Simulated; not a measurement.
Task: PbO in space group P4/nmm (No. 129; Pb on 2c, O on 2a) is relaxed with the unnamed program at the PBE+D3(BJ) level (PAW). What lattice parameters of the conventional cell result?

Result: a = 4.034 Å, c = 4.996 Å.

Task: Give the free coordinates with the occupied sites.

Result: In one choice of origin and axes:

```json
[
 {"atom": "Pb", "site": "2c", "symmetry": "4mm", "x": "0.5000", "y": "0.0000", "z": "0.2376"},
 {"atom": "O", "site": "2a", "symmetry": "-4m2", "x": "0.0000", "y": "0.0000", "z": "0.0000"}
]
```

Task: Is it a metal or does it have a gap at this level?

Result: A gap of 1.27 eV, indirect.

Measured, for comparison: gap (eV) 2.03 [optical gap; temperature not stated; as given in Jiangang He, Cesare Franchini, Journal of Physics Condensed Matter (2017), arXiv:1706.08159] against 1.27; a (Å) 3.975 [room temperature; as given in P. Canepa, P. Ugliengo, M. Alfredsson, The Journal of Physical Chemistry C (2012), arXiv:1204.2842] against 4.034; c (Å) 5.023 [room temperature; as given in P. Canepa, P. Ugliengo, M. Alfredsson, The Journal of Physical Chemistry C (2012), arXiv:1204.2842] against 4.996. The calculation is for a static lattice.

The cell was relaxed with PBE+D3(BJ) under the symmetry of its start. Scalar-relativistic: spin–orbit coupling is off unless named, which matters more the heavier the elements.

Potentials: the later of the program's two PAW sets.
